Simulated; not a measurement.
In DFT-LDA with PAW potentials, HfSi in the orthorhombic phase (Pnma; Si on 4c, Hf on 4c) relaxes to a = 6.770 Å, b = 3.726 Å, c = 5.164 Å. Against the elements it lies at -0.91 eV/atom, with no fitted shifts.

Electronic character: metallic (no gap).

An equation-of-state fit gives a bulk modulus of 166 GPa. The highest mode at Γ lies at 416 cm^-1.

Measured, for comparison: ΔH_f (eV/atom) -0.73 [room temperature; 298 K; as given in Amanda Wang, Ryan Kingsbury, Matthew McDermott et al., Scientific Reports (2021), doi:10.1038/s41598-021-94550-5] against -0.91. The calculation is for a static lattice.

The workflow started from an entry of the Crystallography Open Database (COD). Whether it is the stable phase at ambient conditions was not checked. The LDA relaxation kept the symmetry of its start; of distortions, only those at the zone centre were tested. No spin polarisation was allowed. As this level gives no gap, phonon frequencies hold no LO–TO term and depend on the k-mesh and smearing (Fermi–Dirac, 0.1 eV here). The references are the lowest solids computed at this level, not always the standard phases. Scalar-relativistic: spin–orbit coupling is off unless named, which matters more the heavier the elements.

Potentials: the later of the program's two PAW sets.
